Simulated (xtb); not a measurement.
xtb input (GFN1-xTB):

```bash
xtb mol.xyz --gfn 1 --sp --chrg 1 --uhf 0
```
mol.xyz:
```
8

C     -0.02722303     0.72895618    -0.47628978
O      0.13852339    -0.00099985     0.85340177
C     -0.01983785    -0.72728886    -0.47919468
H      0.87973300     1.27782555    -0.68924446
H     -0.96433607     1.26587880    -0.54528572
H     -0.95145835    -1.27340898    -0.55035106
H      0.89263413    -1.26607727    -0.69431901
H     -0.68239453    -0.00622326     1.38489285
```

Output:

```
           -------------------------------------------------
          |                Calculation Setup                |
           -------------------------------------------------

           -------------------------------------------------
          |                 G F N 1 - x T B                 |
           -------------------------------------------------

        Reference                      10.1021/acs.jctc.7b00118
      * Hamiltonian:
        H0-scaling (s, p, d)           1.850000    2.250000    2.000000
        zeta-weighting                 0.000000
      * Dispersion:
        s8                             2.400000
        a1                             0.630000
        a2                             5.000000
        s9                             0.000000
      * Repulsion:
        kExp                           1.500000
        rExp                           1.000000
      * Coulomb:
        alpha                          2.000000
        third order                    atomic
        anisotropic                    false
      * Halogen bond correction:
        rad-scale                      1.300000
        damping                        0.440000

          ...................................................
          :                      SETUP                      :
          :.................................................:
          :  # basis functions                  22          :
          :  # atomic orbitals                  22          :
          :  # shells                           16          :
          :  # electrons                        18          :
          :  # halogen bonds                     0          :
          :  max. iterations                   250          :
          :  Hamiltonian                  GFN1-xTB          :
          :  restarted?                      false          :
          :  GBSA solvation                  false          :
          :  PC potential                    false          :
          :  electronic temp.          300.0000000     K    :
          :  accuracy                    1.0000000          :
          :  -> integral cutoff          0.2500000E+02      :
          :  -> integral neglect         0.1000000E-07      :
          :  -> SCF convergence          0.1000000E-05 Eh   :
          :  -> wf. convergence          0.2000000E-04 e    :
          :  Broyden damping             0.4000000          :
          :  net charge                          1          :
          :  unpaired electrons                  0          :
          ...................................................

 iter      E             dE          RMSdq      gap      omega  full diag
   1    -11.1677531 -0.111678E+02  0.644E+00    8.79       0.0  T
   2    -11.1850847 -0.173316E-01  0.387E+00    8.63       1.0  T
   3    -11.1856465 -0.561802E-03  0.586E-01    8.41       1.0  T
   4    -11.1858158 -0.169379E-03  0.782E-02    8.46       1.0  T
   5    -11.1858323 -0.164572E-04  0.166E-02    8.48       2.1  T
   6    -11.1858329 -0.590327E-06  0.102E-03    8.48      34.6  T
   7    -11.1858329 -0.396236E-08  0.255E-04    8.48     138.8  T
   8    -11.1858329 -0.343872E-09  0.195E-05    8.48    1813.6  T
   9    -11.1858329 -0.297184E-11  0.756E-06    8.48    4677.3  T

   *** convergence criteria satisfied after 9 iterations ***

         #    Occupation            Energy/Eh            Energy/eV
      -------------------------------------------------------------
         1        2.0000           -1.1021897             -29.9921
       ...           ...                  ...                  ...
         3        2.0000           -0.9221989             -25.0943
         4        2.0000           -0.9132163             -24.8499
         5        2.0000           -0.8554474             -23.2779
         6        2.0000           -0.8341697             -22.6989
         7        2.0000           -0.7955642             -21.6484
         8        2.0000           -0.7730988             -21.0371
         9        2.0000           -0.7626091             -20.7516 (HOMO)
        10                         -0.4510048             -12.2725 (LUMO)
        11                         -0.4054427             -11.0327
        12                         -0.3669647              -9.9856
        13                         -0.3637957              -9.8994
        14                         -0.3229364              -8.7875
       ...                                ...                  ...
        22                          0.1823214               4.9612
      -------------------------------------------------------------
                  HL-Gap            0.3116042 Eh            8.4792 eV
             Fermi-level           -0.6068069 Eh          -16.5121 eV

 SCC (total)                   0 d,  0 h,  0 min,  0.039 sec
 SCC setup                      ...        0 min,  0.000 sec (  0.243%)
 Dispersion                     ...        0 min,  0.000 sec (  0.095%)
 classical contributions        ...        0 min,  0.000 sec (  0.050%)
 integral evaluation            ...        0 min,  0.002 sec (  5.216%)
 iterations                     ...        0 min,  0.014 sec ( 36.986%)
 molecular gradient             ...        0 min,  0.022 sec ( 56.719%)
 printout                       ...        0 min,  0.000 sec (  0.626%)

         :::::::::::::::::::::::::::::::::::::::::::::::::::::
         ::                     SUMMARY                     ::
         :::::::::::::::::::::::::::::::::::::::::::::::::::::
         :: total energy             -11.074160139744 Eh    ::
         :: gradient norm              0.073317539265 Eh/a0 ::
         :: HOMO-LUMO gap              8.479183002113 eV    ::
         ::.................................................::
         :: SCC energy               -11.185832897020 Eh    ::
         :: -> electrostatic           0.151950649156 Eh    ::
         :: repulsion energy           0.113138594056 Eh    ::
         :: dispersion energy         -0.001465836780 Eh    ::
         :: halogen bond corr.         0.000000000000 Eh    ::
         :: add. restraining           0.000000000000 Eh    ::
         :: total charge               1.000000000000 e     ::
         :::::::::::::::::::::::::::::::::::::::::::::::::::::

           -------------------------------------------------
          |                Property Printout                |
           -------------------------------------------------

    * Orbital Energies and Occupations

         #    Occupation            Energy/Eh            Energy/eV
      -------------------------------------------------------------
         1        2.0000           -1.1021897             -29.9921
         2        2.0000           -0.9747802             -26.5251
         3        2.0000           -0.9221989             -25.0943
         4        2.0000           -0.9132163             -24.8499
         5        2.0000           -0.8554474             -23.2779
         6        2.0000           -0.8341697             -22.6989
         7        2.0000           -0.7955642             -21.6484
         8        2.0000           -0.7730988             -21.0371
         9        2.0000           -0.7626091             -20.7516 (HOMO)
        10                         -0.4510048             -12.2725 (LUMO)
        11                         -0.4054427             -11.0327
        12                         -0.3669647              -9.9856
        13                         -0.3637957              -9.8994
        14                         -0.3229364              -8.7875
        15                         -0.2953683              -8.0374
        16                         -0.2917379              -7.9386
        17                         -0.0578823              -1.5751
Note: The following floating-point exceptions are signalling: IEEE_DENORMAL
normal termination of xtb
        18                         -0.0257124              -0.6997
        19                          0.0679777               1.8498
        20                          0.0740252               2.0143
       ...                                ...                  ...
        22                          0.1823214               4.9612
      -------------------------------------------------------------
                  HL-Gap            0.3116042 Eh            8.4792 eV
             Fermi-level           -0.6068069 Eh          -16.5121 eV

  Mulliken/CM5 charges         n(s)   n(p)   n(d)
     1C     0.19067  0.09997   1.062  2.747  0.000
     2O    -0.33443 -0.56200   1.719  4.615  0.000
     3C     0.19067  0.09997   1.062  2.747  0.000
     4H     0.13684  0.19777   0.863  0.000  0.000
     5H     0.11590  0.17567   0.884  0.000  0.000
     6H     0.11590  0.17567   0.884  0.000  0.000
     7H     0.13684  0.19777   0.863  0.000  0.000
     8H     0.44760  0.61518   0.552  0.000  0.000

Wiberg/Mayer (AO) data.
largest (>0.10) Wiberg bond orders for each atom

 ---------------------------------------------------------------------------
     #   Z sym  total        # sym  WBO       # sym  WBO       # sym  WBO
 ---------------------------------------------------------------------------
     1   6 C    3.743 --     3 C    1.028     5 H    0.971     4 H    0.965
                             2 O    0.776
     2   8 O    2.360 --     8 H    0.792     1 C    0.776     3 C    0.776
     3   6 C    3.743 --     1 C    1.028     6 H    0.971     7 H    0.965
                             2 O    0.776
     4   1 H    0.986 --     1 C    0.965
     5   1 H    0.988 --     1 C    0.971
     6   1 H    0.988 --     3 C    0.971
     7   1 H    0.986 --     3 C    0.965
     8   1 H    0.806 --     2 O    0.792
 ---------------------------------------------------------------------------

Topologies differ in total number of bonds
Writing topology from bond orders to xtbtopo.mol

 dipole moment from electron density (au)
     X       Y       Z
  -0.8682  -0.0046   0.0794  total (Debye):    2.216

           -------------------------------------------------
          | TOTAL ENERGY              -11.074160139744 Eh   |
          | GRADIENT NORM               0.073317539265 Eh/α |
          | HOMO-LUMO GAP               8.479183002113 eV   |
           -------------------------------------------------

------------------------------------------------------------------------
------------------------------------------------------------------------
 total:
 SCF:
```
